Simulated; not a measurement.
# AlBH₂ (singlet): trial inputs and their diagnosis at distance B1–H3 = 0.987 Å

2 inputs are run for AlBH₂ (singlet) as typed; the log has to tell whether the result can be used and what must change.

Program: an electronic-structure code, Gaussian basis. Level of theory: the settings change from run to run. These are calculated values, not measurements.

12 further runs of the same task are left out: 7 that didn't finish, 5 set aside as unsound or not needed.

## (1) What is computed

The geometry derives from a PBE0/def2-TZVP stationary point (not a proven minimum). One bond is set to the value named and the two fragments are kept rigid.

4 atoms, charge 0, spin multiplicity 1.

Atoms are counted from 1 here; the program's logs count them from 0.

Bond lengths: B1–Al2 2.240 Å, B1–H3 0.987 Å, B1–H4 1.206 Å. Angles: Al2–B1–H3 123.6°, Al2–B1–H4 123.6°, H3–B1–H4 112.9°.

## (2) Input 1

in.yaml

```yaml
crystal:
  periodic: [false, false, false]
  atoms:
    - {symbol: B, position_ang: [0.000000, 0.004620, 1.487850]}
    - {symbol: Al, position_ang: [0.000000, 0.004620, -0.752601]}
    - {symbol: H, position_ang: [0.000000, 0.827118, 2.033439]}
    - {symbol: H, position_ang: [0.000000, -1.000360, 2.154486]}
basis:
  gaussian: {orbitals: "6-31G*"}
magnetization: {spin_polarized: false, initial_magnetization: 1}
correlation: {method: fic_mrcisd_q, electrons: outside_noble_gas, active_space: {window: {electrons: 8, orbitals: 5}}}
```

Started as:

```console
$ dft run in.yaml --threads 1 --pin off --events-out ev --progress --plain --max-ram 2393MiB
```

Output:

```text
Error: a molecule whose nuclei and cores have a total charge of 20 cannot have a net charge of 0 together with 1 unpaired electrons
```

It took 0.03 s on 1 thread of Arm Neoverse V1, shared host.

What is wrong: The run was refused. The number of unpaired electrons doesn't fit the electron count. Fix: make charge and initial_magnetization agree.

## (3) Input 2

in.yaml

```yaml
crystal:
  periodic: [false, false, false]
  atoms:
    - {symbol: B, position_ang: [0.000000, 0.004620, 1.487850]}
    - {symbol: Al, position_ang: [0.000000, 0.004620, -0.752601]}
    - {symbol: H, position_ang: [0.000000, 0.827118, 2.033439]}
    - {symbol: H, position_ang: [0.000000, -1.000360, 2.154486]}
basis:
  gaussian: {orbitals: cc-pVDZ}
correlation: {method: sc_nevpt2, electrons: all, active_space: {window: {electrons: 2, orbitals: 2}, states: [{multiplicity: 1, irrep: Sigma, weights: [1]}]}}
```

Same command.

Output:

```text
Functional definition: HF
  name "HF"
  cite "Fock, Z. Phys. 61, 126 (1930) doi:10.1007/BF01340294"
  parent pbe
  exchange = exact_x
  correlation = 0
the irreps are read with x along [0.000, 1.000, 0.000], y along [0.000, 0.000, 1.000] and z along [1.000, 0.000, 0.000] of the geometry given
773 factors; integrals over basis functions are off by at most 2.1e-7 eV
mean field evaluation 1: about -7282.3092 eV, gradient 1.2e1 eV
mean field evaluation 2: about -7282.3094 eV, gradient 1.2e1 eV
mean field evaluation 4: about -7283.0963 eV, gradient 9.2e-1 eV
mean field evaluation 8: about -7283.1038 eV, gradient 4.2e-4 eV
mean field evaluation 16: about -7279.6261 eV, gradient 1.3e-2 eV
mean field evaluation 32: about -7279.6243 eV, gradient 2.6e-2 eV
mean field -7283.10378045 eV, -267.6491272665 hartree, gradient 3.2e-6 eV, S^2 0.000000; 4 other end points of the search recorded, 0 dependent functions left out; unrestricted orbitals would lower it
reference -7283.10378045 eV, -267.6491272665 hartree; 10, 10 occupied and 32, 32 virtual orbitals, 773 factors
Error: the irrep Sigma is not accepted for these orbitals, which take A', A'', or 1 to 2
```

Run time: 0.51 s. Hardware: 1 thread of Arm Neoverse V1, shared host.

Diagnosis: The run stopped with an error. The symmetry label isn't in the molecule's group. Fix: name an irrep that the log lists.

## (4) Summary

| input | level | ended | cause | time |
| --- | --- | --- | --- | --- |
| 1 | MRCISD+Q(8,5)/6-31G* | refused | the number of unpaired electrons doesn't fit the electron count | 0.03 s |
| 2 | NEVPT2(2,2)/cc-pVDZ | stopped by an error | the symmetry label isn't in the molecule's group | 0.51 s |

1 refused, 1 stopped by an error.
